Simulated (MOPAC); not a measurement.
Job for MOPAC: PM6 on C2H2 (SMILES C#C).

```
PM6 1SCF PRECISE CHARGE=0 THREADS=1
C2H2

C      0.41051972 1     0.07596698 1     0.03502410 1
C      0.55043701 1    -0.81996688 1    -0.74703761 1
H      0.28303593 1     0.85982101 1     0.74464672 1
H      0.67620536 1    -1.60768192 1    -1.44911977 1
```

The log:

```
*******************************************************************************
 **                                                                           **
 **                              MOPAC v23.2.5                                **
 **                                                                           **
 *******************************************************************************
 ** MOPAC's Digital Object Identifier: https://doi.org/10.5281/zenodo.6511958 **
 **                                                                           **
 ** Please cite the open-source release paper for use of this MOPAC version:  **
 ** J. E. Moussa and J. J. P. Stewart (2026)                                  **
 ** MOPAC: An open-source semiempirical molecular orbital program             **
 ** J. Open Source Softw., 11(119), 8025, https://doi.org/10.21105/joss.08025 **
 *******************************************************************************

                              PM6 CALCULATION RESULTS

 *******************************************************************************
 *  PM6        - The PM6 Hamiltonian to be used
 *
 *
 *
 *                 CHARGE ON SYSTEM = 0
 *
 *
 *
 *  PRECISE    - TIGHTER CRITERIA TO BE USED
 *  1SCF       - DO 1 SCF AND THEN STOP
 *  THREADS=1  - MULTI-THREADING NOT USED
 *  T=         - A TIME OF 172800.0 SECONDS REQUESTED
 *  DUMP=N     - RESTART FILE WRITTEN EVERY 7200.0 SECONDS REQUESTED
 *******************************************************************************
PM6 1SCF PRECISE CHARGE=0 THREADS=1
 C2H2

   ATOM   CHEMICAL          X               Y               Z
  NUMBER   SYMBOL      (ANGSTROMS)     (ANGSTROMS)     (ANGSTROMS)

     1       C          0.41051972  *   0.07596698  *   0.03502410  *
     2       C          0.55043701  *  -0.81996688  *  -0.74703761  *
     3       H          0.28303593  *   0.85982101  *   0.74464672  *
     4       H          0.67620536  *  -1.60768192  *  -1.44911977  *



          CARTESIAN COORDINATES

    NO.       ATOM           X           Y           Z

     1         C          0.4105      0.0760      0.0350
     2         C          0.5504     -0.8200     -0.7470
     3         H          0.2830      0.8598      0.7446
     4         H          0.6762     -1.6077     -1.4491

 General Reference for PM6:
 "Optimization of Parameters for Semiempirical Methods V: Modification of NDDO Approximations
 and Application to 70 Elements", J. J. P. Stewart, J. Mol. Mod., 13, 1173-1213 (2007)
 URL: https://link.springer.com/article/10.1007/s00894-007-0233-4

           Empirical Formula: C2 H2  =     4 atoms



      MOLECULAR POINT GROUP   :   D2h


      RHF CALCULATION, NO. OF DOUBLY OCCUPIED LEVELS = 5


 -------------------------------------------------------------------------------
 PM6 1SCF PRECISE CHARGE=0 THREADS=1
 C2H2



     1SCF WAS SPECIFIED, SO BFGS WAS NOT USED
     SCF FIELD WAS ACHIEVED


                              PM6 CALCULATION
                                                       MOPAC v23.2.5 Linux




          FINAL HEAT OF FORMATION =         57.33515 KCAL/MOL =     239.89025 KJ/MOL


          COSMO AREA              =         67.14 SQUARE ANGSTROMS
          COSMO VOLUME            =         49.47 CUBIC ANGSTROMS

          IONIZATION POTENTIAL    =         11.573267 EV
          HOMO LUMO ENERGIES (EV) =        -11.573  1.712
          NO. OF FILLED LEVELS    =          5
          MOLECULAR WEIGHT        =         26.0378         POINT GROUP:  D2h

          MOLECULAR DIMENSIONS (Angstroms)

            Atom       Atom       Distance
            H     4    H     3     3.32502
            C     2    C     1     0.01095
            C     1    H     3     0.00009


          SCF CALCULATIONS        =          1





   ATOM   CHEMICAL          X               Y               Z
  NUMBER   SYMBOL      (ANGSTROMS)     (ANGSTROMS)     (ANGSTROMS)

     1       C          0.41051972  *   0.07596698  *   0.03502410  *
     2       C          0.55043701  *  -0.81996688  *  -0.74703761  *
     3       H          0.28303593  *   0.85982101  *   0.74464672  *
     4       H          0.67620536  *  -1.60768192  *  -1.44911977  *

                             CARTESIAN COORDINATES

   1    C        0.410519720     0.075966980     0.035024100
   2    C        0.550437010    -0.819966880    -0.747037610
   3    H        0.283035930     0.859821010     0.744646720
   4    H        0.676205360    -1.607681920    -1.449119770


           Empirical Formula: C2 H2  =     4 atoms



      MOLECULAR POINT GROUP   :   D2h


                  EIGENVALUES
 -26.47315 -19.76765 -15.55568 -11.57336 -11.57327   1.71167   1.71210   5.06588
   6.24211   7.04898


              NET ATOMIC CHARGES AND DIPOLE CONTRIBUTIONS

  ATOM NO.   TYPE          CHARGE      No. of ELECS.   s-Pop       p-Pop
    1          C          -0.198289        4.1983     1.15891     3.03938
    2          C          -0.198068        4.1981     1.15841     3.03966
    3          H           0.198444        0.8016     0.80156
    4          H           0.197913        0.8021     0.80209
 DIPOLE           X         Y         Z       TOTAL
 POINT-CHG.    -0.002    -0.001     0.010     0.010
 HYBRID         0.000    -0.001    -0.000     0.001
 SUM           -0.002    -0.002     0.009     0.010


          ATOMIC ORBITAL ELECTRON POPULATIONS

     Atom    s        px        py        pz
    1  C   1.15891   1.00046   1.02112   1.01780
    2  C   1.15841   1.00071   1.02066   1.01828
    3  H   0.80156
    4  H   0.80209

 **********************
 *                    *
 * JOB ENDED NORMALLY *
 *                    *
 **********************




 == MOPAC DONE ==
```

The run finished.

Cost: roughly 0.010 core-seconds.
